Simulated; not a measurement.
**Computed properties of BaS**

BaS:
Space group Fm-3m (No. 225); a = 6.4249 Å, b = 6.4249 Å, c = 6.4249 Å, α = 90.00°, β = 90.00°, γ = 90.00°

```
atom  site  symmetry       x       y       z
----  ----  --------  ------  ------  ------
Ba      4a      m-3m  0.0000  0.0000  0.0000
S       4b      m-3m  0.5000  0.5000  0.5000
```
(The calculation used a cell of 2 atoms; values per cell refer to that cell.)

Space group Fm-3m (No. 225), rock salt; conventional cell a = 6.425 Å, b = 6.425 Å, c = 6.425 Å, α = 90.00°, β = 90.00°, γ = 90.00°.

Method: r²SCAN in a plane-wave PAW code. The cell and atoms are relaxed at this level. Other levels are named where they apply.

**Cell and energy**

- Volume per atom: 33.15 Å³
- Density: 4.24 g/cm³
- Formation energy from the elements (no fitted shifts): -2.43 eV/atom

**Electronic structure**

- Band gap = 2.58 eV (indirect)
- Valence-band maximum = at Γ
- Conduction-band minimum = at X (3 equivalent valleys)
- Smallest direct gap on the standard path = 2.69 eV
- Electron effective mass = 0.34, 0.34, 1.3 mₑ (principal values)
- Electron effective mass with spin–orbit coupling = 0.34, 0.34, 1.2 mₑ (principal values)
- Hole effective mass, band 1 of 3 at the edge = 2.8 along [100], 2.8 along [110], 0.84 along [111] (mₑ)
- Hole effective mass, band 2 of 3 at the edge = 2.8 along [100], 0.62 along [110], 0.84 along [111] (mₑ)
- Hole effective mass, band 3 of 3 at the edge = 0.24 along [100], 0.35 along [110], 0.41 along [111] (mₑ)
- Hole effective mass with spin–orbit coupling, band 1 of 2 at the edge = 3.0 along [100], 1.1 along [110], 0.81 along [111] (mₑ)
- Hole effective mass with spin–orbit coupling, band 2 of 2 at the edge = 0.34 along [100], 0.41 along [110], 0.48 along [111] (mₑ)
- HSE06 gap on the r²SCAN cell = 3.14 eV
- Gap with spin–orbit coupling = 2.54 eV

**Mechanics**

* **Bulk modulus (Birch–Murnaghan fit)**: 44.5 GPa
* **Pressure derivative B′**: 4.4
* **Elastic constants (relaxed ions, GPa)**: C11 = 98.4, C12 = 17.6, C44 = 19.1
* **Mechanical stability**: stable (all eigenvalues of C positive)
* **Hill bulk and shear moduli**: 44.6 and 25.9 GPa
* **Young's modulus**: 65.1 GPa
* **Poisson's ratio**: 0.26
* **Debye temperature from the elastic constants**: 254 K

**Dielectric response**

Electronic dielectric constant ε∞ (DFPT): 4.38
Static dielectric constant ε0 (ions relaxed, cell fixed): 13.1
Born charges (a third of the trace): Ba +2.56, S -2.56 e

**Phonons**

* **Highest zone-centre frequency (without LO–TO term)**: 18.1 meV
* **Zone-centre stability**: no imaginary mode at Γ
* **Dynamical stability on the path**: stable (no imaginary branch)
* **Zero-point energy**: 24.2 meV/atom
* **Vibrational entropy at 300 K**: 39.7 J/(K·mol of atoms)

**Charges**

* **Bader charges**: Ba +1.47, S -1.47 e

Measured values beside these (the calculation is for a static lattice, so differences also hold thermal and zero-point effects unless the basis says static lattice):

| quantity | measured | r²SCAN | basis and source |
|---|---|---|---|
| gap (eV) | 3.88 | 2.58 (2.54 with spin–orbit coupling); HSE06 3.14 | optical gap; below room temperature; 113 K; as given in M J Lucero, T M Henderson, G E Scuseria, Journal of Physics Condensed Matter (2012), arXiv:1111.4515 |
| a (Å) | 6.389 | 6.425 | room temperature; as given in M J Lucero, T M Henderson, G E Scuseria, Journal of Physics Condensed Matter (2012), arXiv:1111.4515 |
| ω_TO (cm⁻¹) | 150 | 146 | temperature not stated; as given in S. C. Rakesh Roshan, N. Yedukondalu, Rajmohan Muthaiah et al., ACS Applied Energy Materials (2021), arXiv:2110.13857 |
| ΔH_f (eV/atom) | -2.38 | -2.43 | room temperature; 298 K; as given in Yubo Zhang, Daniil A. Kitchaev, Julia Yang et al., npj Computational Materials (2018), doi:10.1038/s41524-018-0065-z |

The cell was relaxed with r²SCAN under the symmetry of its start. The references are the lowest solids computed at this level, not always the standard phases. Spin–orbit coupling is left out wherever it is not named.

Potentials: the later of the program's two PAW sets.
